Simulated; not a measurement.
SiRu in space group P2_13 (No. 198; Ru on 4a, Si on 4a), PBEsol (plane waves, PAW), all energies at zero smearing, with the estimated change up to a 700 eV cutoff added, with one set of potentials and settings (totals compare only within such a set). Cell of 8 atoms (4 Ru, 4 Si): -25757.636 eV.

```tsv
element	reference phase	E (eV/atom)
Ru	P6_3/mmc, 2 atoms in the cell	-5816.5026
Si	Fd-3m, 2 atoms in the cell	-621.4920
```

Formation energy per atom, worked out: (-25757.636 − 4×(-5816.5026) − 4×(-621.4920))/8 = -0.707 eV/atom (-68 kJ per mol of atoms), at 0 K, without zero-point energy or fitted corrections.

Measured, for comparison: ΔH_f (eV/atom) -0.60 [room temperature; 298 K; as given in Amanda Wang, Ryan Kingsbury, Matthew McDermott et al., Scientific Reports (2021), doi:10.1038/s41598-021-94550-5] against -0.71. The calculation is for a static lattice.

Symmetry was held in the PBEsol relaxation. The run is not spin-polarised. The references are the lowest solids computed at this level, not always the standard phases.

Potentials: the later of the program's two PAW sets.
